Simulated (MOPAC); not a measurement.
# AM1 run of C5H6 (cyclopentadiene)

Aim: the adiabatic ionisation energy of C5H6 (cyclopentadiene) at AM1, from 2 runs. 

The results are computed with MOPAC 23.2.5.

**The experiment to reproduce.**

NIST CCCBDB quotes, for the gas: dipole moment 0.42 D.

The results are compared with them further down.

### Step 1. The structure to begin with

C5H6 has 11 atoms, charge 0, and is taken as a singlet. SMILES: `C1=CCC=C1`. All atoms were displaced at random from a relaxed shape. The run starts from this shape.

Bond lengths: C1–C2 1.324 Å, C2–C3 1.500 Å, C3–C4 1.493 Å, C1–C5 1.443 Å, C4–C5 1.330 Å, C1–H6 1.107 Å, C2–H7 1.114 Å, C3–H8 1.085 Å, C3–H9 1.096 Å, C4–H10 1.066 Å, C5–H11 1.099 Å. Some angles: C1–C2–C3 109.9°, C2–C1–C5 108.9°, C2–C3–C4 102.0°, C3–C4–C5 109.2°, C1–C5–C4 109.9°, C1–C2–H7 126.5°, C3–C2–H7 123.5°, C2–C1–H6 125.0°, C5–C1–H6 126.0°, C2–C3–H8 111.0°.

### Step 2. A geometry optimisation at AM1

run.mop reads:

```
PRECISE DISP MULLIK EF CYCLES=300 GNORM=0.01 AM1 THREADS=1 AUX(PRECISION=6)
C5H6

C     -1.178010     0.427406    -0.259019
C     -0.718566     0.005308     0.908677
C      0.714871    -0.414473     0.771913
C      0.977655    -0.155811    -0.674336
C     -0.123930     0.330859    -1.239134
H     -2.208977     0.785149    -0.444581
H     -1.273919    -0.008792     1.874171
H      0.844794    -1.452935     1.056679
H      1.356498     0.174087     1.436809
H      1.916014    -0.344196    -1.143274
H     -0.230937     0.601689    -2.298648
```

Command:

```
mopac run.mop
```

run.out:

```text
MOPAC v23.2.5
AM1 CALCULATION RESULTS

 *  AM1        - The AM1 Hamiltonian to be used
 *  PRECISE    - TIGHTER CRITERIA TO BE USED
 *  EF         - USE EF ROUTINE FOR MINIMUM SEARCH
 *  THREADS=1  - MULTI-THREADING NOT USED
 *  CYCLES=    - DO A MAXIMUM OF 300 STEPS
 *  GNORM      - EXIT WHEN GRADIENT NORM DROPS BELOW 0.010
 *  AUX        - OUTPUT AUXILIARY INFORMATION
 *  DISP       - PRINT DISPERSION AND HYDROGEN BOND ENERGIES
 *  MULLIK     - THE MULLIKEN ANALYSIS TO BE PERFORMED
PRECISE DISP MULLIK EF CYCLES=300 GNORM=0.01 AM1 THREADS=1 AUX(PRECISION=6)
 C5H6

   ATOM   CHEMICAL          X               Y               Z
  NUMBER   SYMBOL      (ANGSTROMS)     (ANGSTROMS)     (ANGSTROMS)

     1       C         -1.17801000  *   0.42740600  *  -0.25901900  *
     2       C         -0.71856600  *   0.00530800  *   0.90867700  *
     3       C          0.71487100  *  -0.41447300  *   0.77191300  *
     4       C          0.97765500  *  -0.15581100  *  -0.67433600  *
     5       C         -0.12393000  *   0.33085900  *  -1.23913400  *
     6       H         -2.20897700  *   0.78514900  *  -0.44458100  *
     7       H         -1.27391900  *  -0.00879200  *   1.87417100  *
     8       H          0.84479400  *  -1.45293500  *   1.05667900  *
     9       H          1.35649800  *   0.17408700  *   1.43680900  *
    10       H          1.91601400  *  -0.34419600  *  -1.14327400  *
    11       H         -0.23093700  *   0.60168900  *  -2.29864800  *

          CARTESIAN COORDINATES

    NO.       ATOM           X           Y           Z

     1         C         -1.1780      0.4274     -0.2590
     2         C         -0.7186      0.0053      0.9087
     3         C          0.7149     -0.4145      0.7719
     4         C          0.9777     -0.1558     -0.6743
     5         C         -0.1239      0.3309     -1.2391
     6         H         -2.2090      0.7851     -0.4446
     7         H         -1.2739     -0.0088      1.8742
     8         H          0.8448     -1.4529      1.0567
     9         H          1.3565      0.1741      1.4368
    10         H          1.9160     -0.3442     -1.1433
    11         H         -0.2309      0.6017     -2.2986

           Empirical Formula: C5 H6  =    11 atoms

      MOLECULAR POINT GROUP   :   Cs

      RHF CALCULATION, NO. OF DOUBLY OCCUPIED LEVELS = 13

          Geometry optimization using EF

          DIAGONAL MATRIX USED AS START HESSIAN

 CYCLE:     1 TIME:   0.004 TIME LEFT:  2.00D  GRAD.:   145.829 HEAT:  41.97537
 CYCLE:     2 TIME:   0.008 TIME LEFT:  2.00D  GRAD.:    54.796 HEAT:  38.76046
 CYCLE:     3 TIME:   0.004 TIME LEFT:  2.00D  GRAD.:    35.227 HEAT:  37.65840
 CYCLE:     4 TIME:   0.008 TIME LEFT:  2.00D  GRAD.:    19.812 HEAT:  37.40608
 CYCLE:     5 TIME:   0.000 TIME LEFT:  2.00D  GRAD.:    15.133 HEAT:  37.28224
 CYCLE:     6 TIME:   0.004 TIME LEFT:  2.00D  GRAD.:    11.393 HEAT:  37.14042
 CYCLE:     7 TIME:   0.008 TIME LEFT:  2.00D  GRAD.:    10.725 HEAT:  37.10141
 CYCLE:     8 TIME:   0.000 TIME LEFT:  2.00D  GRAD.:     8.320 HEAT:  37.06020
 CYCLE:     9 TIME:   0.008 TIME LEFT:  2.00D  GRAD.:     7.811 HEAT:  37.04290
 CYCLE:    10 TIME:   0.000 TIME LEFT:  2.00D  GRAD.:     3.425 HEAT:  37.02006
 CYCLE:    11 TIME:   0.004 TIME LEFT:  2.00D  GRAD.:     5.361 HEAT:  37.01490
 CYCLE:    12 TIME:   0.004 TIME LEFT:  2.00D  GRAD.:     3.905 HEAT:  37.00798
 CYCLE:    13 TIME:   0.004 TIME LEFT:  2.00D  GRAD.:     5.913 HEAT:  37.01342
 CYCLE:    14 TIME:   0.000 TIME LEFT:  2.00D  GRAD.:     1.322 HEAT:  37.00243
 CYCLE:    15 TIME:   0.004 TIME LEFT:  2.00D  GRAD.:     1.314 HEAT:  37.00180
 CYCLE:    16 TIME:   0.004 TIME LEFT:  2.00D  GRAD.:     1.071 HEAT:  37.00107
 CYCLE:    17 TIME:   0.004 TIME LEFT:  2.00D  GRAD.:     0.581 HEAT:  37.00035
 CYCLE:    18 TIME:   0.004 TIME LEFT:  2.00D  GRAD.:     0.388 HEAT:  36.99991
 CYCLE:    19 TIME:   0.004 TIME LEFT:  2.00D  GRAD.:     0.282 HEAT:  36.99970
 CYCLE:    20 TIME:   0.004 TIME LEFT:  2.00D  GRAD.:     0.236 HEAT:  36.99960
 CYCLE:    21 TIME:   0.004 TIME LEFT:  2.00D  GRAD.:     0.212 HEAT:  36.99950
 CYCLE:    22 TIME:   0.004 TIME LEFT:  2.00D  GRAD.:     0.155 HEAT:  36.99944
 CYCLE:    23 TIME:   0.004 TIME LEFT:  2.00D  GRAD.:     0.105 HEAT:  36.99939
 CYCLE:    24 TIME:   0.004 TIME LEFT:  2.00D  GRAD.:     0.063 HEAT:  36.99937
 CYCLE:    25 TIME:   0.004 TIME LEFT:  2.00D  GRAD.:     0.050 HEAT:  36.99936
 CYCLE:    26 TIME:   0.004 TIME LEFT:  2.00D  GRAD.:     0.047 HEAT:  36.99936
 CYCLE:    27 TIME:   0.004 TIME LEFT:  2.00D  GRAD.:     0.043 HEAT:  36.99935
 CYCLE:    28 TIME:   0.004 TIME LEFT:  2.00D  GRAD.:     0.037 HEAT:  36.99934
 CYCLE:    29 TIME:   0.004 TIME LEFT:  2.00D  GRAD.:     0.031 HEAT:  36.99934
 CYCLE:    30 TIME:   0.004 TIME LEFT:  2.00D  GRAD.:     0.026 HEAT:  36.99934
 CYCLE:    31 TIME:   0.004 TIME LEFT:  2.00D  GRAD.:     0.020 HEAT:  36.99934
 CYCLE:    32 TIME:   0.004 TIME LEFT:  2.00D  GRAD.:     0.021 HEAT:  36.99934
 CYCLE:    33 TIME:   0.004 TIME LEFT:  2.00D  GRAD.:     0.015 HEAT:  36.99934
 CYCLE:    34 TIME:   0.004 TIME LEFT:  2.00D  GRAD.:     0.016 HEAT:  36.99933
 CYCLE:    35 TIME:   0.004 TIME LEFT:  2.00D  GRAD.:     0.009 HEAT:  36.99933

     GRADIENT =  0.00897 IS LESS THAN CUTOFF =  0.01000

 -------------------------------------------------------------------------------
 PRECISE DISP MULLIK EF CYCLES=300 GNORM=0.01 AM1 THREADS=1 AUX(PRECISION=6)
 C5H6

     GEOMETRY OPTIMISED USING EIGENVECTOR FOLLOWING (EF).
     SCF FIELD WAS ACHIEVED

                              AM1 CALCULATION

          FINAL HEAT OF FORMATION =         36.99933 KCAL/MOL =     154.80522 KJ/MOL

          TOTAL ENERGY            =     -16637.30175 KCAL/MOL = ELECTRONIC ENERGY + CORE-CORE REPULSION
          ENERGY OF ATOMS         =      16674.30108 KCAL/MOL
                              SUM =         36.99933 KCAL/MOL
          DISPERSION ENERGY       =          0.00000 KCAL/MOL
                              SUM =         36.99933 KCAL/MOL = FINAL HEAT OF FORMATION

          TOTAL ENERGY            =       -721.46169 EV
          ELECTRONIC ENERGY       =      -2596.32160 EV
          CORE-CORE REPULSION     =       1874.85992 EV
          COSMO AREA              =        109.06 SQUARE ANGSTROMS
          COSMO VOLUME            =         95.65 CUBIC ANGSTROMS

          GRADIENT NORM           =          0.00897          =       0.00270 PER ATOM
          IONIZATION POTENTIAL    =          9.079333 EV
          HOMO LUMO ENERGIES (EV) =         -9.079  0.482
          NO. OF FILLED LEVELS    =         13
          MOLECULAR WEIGHT        =         66.1024         POINT GROUP:  Cs

          MOLECULAR DIMENSIONS (Angstroms)

            Atom       Atom       Distance
            H    10    H     7     4.41125
            H     6    H     9     3.89803
            H     8    H     6     1.76845

          SCF CALCULATIONS        =         43

          WALL-CLOCK TIME         =      0.152 SECONDS
          COMPUTATION TIME        =      0.120 SECONDS

   ATOM   CHEMICAL          X               Y               Z
  NUMBER   SYMBOL      (ANGSTROMS)     (ANGSTROMS)     (ANGSTROMS)

     1       C         -1.20045759  *   0.43637085  *  -0.26286751  *
     2       C         -0.72620740  *   0.00768557  *   0.93678490  *
     3       C          0.71546258  *  -0.41301872  *   0.78758084  *
     4       C          0.98962232  *  -0.15958015  *  -0.67470380  *
     5       C         -0.13029667  *   0.33203611  *  -1.26795465  *
     6       H         -2.19812370  *   0.80568472  *  -0.49603784  *
     7       H         -1.24748068  *  -0.04915621  *   1.88967353  *
     8       H          0.85175356  *  -1.49266912  *   1.04475262  *
     9       H          1.38656406  *   0.20038227  *   1.43850120  *
    10       H          1.95986914  *  -0.36181277  *  -1.12268452  *
    11       H         -0.26661581  *   0.61734584  *  -2.31012012  *

                             CARTESIAN COORDINATES

   1    C       -1.200457595     0.436370850    -0.262867514
   2    C       -0.726207403     0.007685573     0.936784904
   3    C        0.715462583    -0.413018725     0.787580836
   4    C        0.989622316    -0.159580153    -0.674703799
   5    C       -0.130296674     0.332036111    -1.267954646
   6    H       -2.198123700     0.805684716    -0.496037842
   7    H       -1.247480680    -0.049156212     1.889673530
   8    H        0.851753561    -1.492669123     1.044752623
   9    H        1.386564064     0.200382267     1.438501197
  10    H        1.959869136    -0.361812775    -1.122684521
  11    H       -0.266615807     0.617345836    -2.310120120

           Empirical Formula: C5 H6  =    11 atoms

      MOLECULAR POINT GROUP   :   Cs

                  EIGENVALUES
 -38.97791 -29.04470 -28.69995 -20.45690 -19.60720 -17.22102 -14.82343 -13.41905
 -13.04674 -12.50831 -12.38133 -10.87433  -9.07933   0.48162   2.15690   3.86960
   4.07288   4.21858   4.41574   4.53750   4.58443   5.07034   5.39248   5.49408
   5.74095   6.13083

              NET ATOMIC CHARGES AND DIPOLE CONTRIBUTIONS

  ATOM NO.   TYPE          CHARGE      No. of ELECS.   s-Pop       p-Pop
    1          C          -0.148855        4.1489     1.23189     2.91697
    2          C          -0.182527        4.1825     1.24428     2.93824
    3          C          -0.135291        4.1353     1.21244     2.92286
    4          C          -0.182525        4.1825     1.24428     2.93824
    5          C          -0.148856        4.1489     1.23189     2.91697
    6          H           0.140893        0.8591     0.85911
    7          H           0.140849        0.8592     0.85915
    8          H           0.117287        0.8827     0.88271
    9          H           0.117282        0.8827     0.88272
   10          H           0.140850        0.8591     0.85915
   11          H           0.140892        0.8591     0.85911
 DIPOLE           X         Y         Z       TOTAL
 POINT-CHG.     0.331    -0.191     0.372     0.533
 HYBRID        -0.004     0.002    -0.004     0.006
 SUM            0.327    -0.189     0.367     0.526

          ATOMIC ORBITAL ELECTRON POPULATIONS

     Atom    s        px        py        pz
    1  C   1.23189   0.98063   1.00649   0.92985
    2  C   1.24428   0.95741   1.00698   0.97386
    3  C   1.21244   0.95356   1.01406   0.95524
    4  C   1.24428   0.97862   1.00818   0.95144
    5  C   1.23189   0.93185   1.00374   0.98137
    6  H   0.85911
    7  H   0.85915
    8  H   0.88271
    9  H   0.88272
   10  H   0.85915
   11  H   0.85911

           MULLIKEN POPULATION ANALYSIS

        MULLIKEN POPULATIONS AND CHARGES

      NO.  ATOM   POPULATION      CHARGE
        1    C     4.210981     -0.210981
        2    C     4.248150     -0.248150
        3    C     4.238393     -0.238393
        4    C     4.248147     -0.248147
        5    C     4.210983     -0.210983
        6    H     0.795840      0.204160
        7    H     0.795715      0.204285
        8    H     0.830116      0.169884
        9    H     0.830119      0.169881
       10    H     0.795715      0.204285
       11    H     0.795841      0.204159

          Chemical-Potential Equalization

          Energy                    =                  NaN   kcal/mol
          Pot(1)                    =                  NaN   eV
          Dipole correction(1)      =                  NaN   au

 *                    *
 * JOB ENDED NORMALLY *
 *                    *

 TOTAL JOB TIME:             0.16 SECONDS

 == MOPAC DONE ==
```

Wall time 0.2 s (1 thread of Intel Xeon Platinum 8259CL at 2.50GHz (Skylake/Cascade Lake), shared host).

The path in brief:

| step | energy from the first frame kept (eV) | largest force (eV/Å) |
| --- | --- | --- |
| 0 | 0.0000 | 3.5089 |
| 2 | -0.1872 | 0.9318 |
| 4 | -0.2035 | 0.3763 |
| 6 | -0.2114 | 0.2669 |
| 8 | -0.2139 | 0.2168 |
| 10 | -0.2151 | 0.1055 |
| 12 | -0.2152 | 0.1141 |
| 14 | -0.2157 | 0.0337 |
| 16 | -0.2157 | 0.0124 |
| 18 | -0.2158 | 0.0059 |
| 20 | -0.2158 | 0.0049 |
| 22 | -0.2158 | 0.0019 |
| 24 | -0.2158 | 0.0014 |
| 26 | -0.2158 | 0.0008 |
| 28 | -0.2158 | 0.0009 |
| 30 | -0.2158 | 0.0004 |
| 32 | -0.2158 | 0.0004 |
| 34 | -0.2158 | 0.0002 |

After the run. Bond lengths: C1–C2 1.359 Å, C2–C3 1.509 Å, C3–C4 1.509 Å, C1–C5 1.472 Å, C4–C5 1.359 Å, C1–H6 1.089 Å, C2–H7 1.088 Å, C3–H8 1.118 Å, C3–H9 1.118 Å, C4–H10 1.088 Å, C5–H11 1.089 Å. Some angles: C1–C2–C3 109.5°, C2–C1–C5 109.1°, C2–C3–C4 102.9°, C3–C4–C5 109.5°, C1–C5–C4 109.1°, C1–C2–H7 128.5°, C3–C2–H7 122.0°, C2–C1–H6 128.0°, C5–C1–H6 122.9°, C2–C3–H8 111.3°.

(Continued in part 2 of 2.)
